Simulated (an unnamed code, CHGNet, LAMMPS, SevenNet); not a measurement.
**Elastic constant C44 of fcc Al: levels of theory against measurement**

Reference value: 31.6 GPa (measured, 0 K, low-temperature values given for 0 K; zero-point effects included; as tabulated in Li et al. (2021), arXiv:2102.01972).

```tsv
level (code)	value (GPa)	cell (Å³/atom)	difference (%)
Lennard-Jones jacobson2022 (LAMMPS)	211	16.48	+568
CHGNet 0.3.0	6.68	16.53	-79
SevenNet-0	24.1	16.46	-24
LDA (unnamed code)	30.2	15.79	-4.4
PBE (unnamed code)	27.7	16.48	-12.3
PBEsol (unnamed code)	31.0	16.17	-1.9
r²SCAN (unnamed code)	40.4	15.90	+28
```

Leaving aside Lennard-Jones jacobson2022 (fitted to the lattice constant and cohesive energy, not to elastic constants, and by far the worst here): Once the reference is moved by up to 5.0 % (a margin picked here for doubts on the reference and the settings, and for temperature and zero-point motion) and values within 1.7 % count as equal, the nearest can be PBEsol (-1.9 %) or LDA (-4.4 %). Farthest off among the rest: CHGNet 0.3.0 (-79 %).

The measured value isn't corrected to a static lattice, so vibrations enter the comparison.  Each level is taken at its own relaxed cell. Cutoffs differ between the levels. The density-functional values come from a single k-mesh (28×28×28) with Fermi–Dirac smearing, and aluminium's shear constants are sensitive to both. The unnamed code's density-functional and Hartree–Fock values are scalar-relativistic unless marked +SOC, with PAW data made under PBE.

The Lennard-Jones potential's agreement in cell volume is built in by its fit; C44 lay outside the fit and is far off. Machine-learned potentials (CHGNet 0.3.0, SevenNet-0) are trained on PBE and PBE+U data, so the PBE row is the fairer yardstick for them: CHGNet 0.3.0 lies far below it, SevenNet-0 much nearer. Having similar solids in the training data doesn't ensure good elastic constants.

Differences are worked out from the printed values.

The unnamed code is a program for electronic structure.
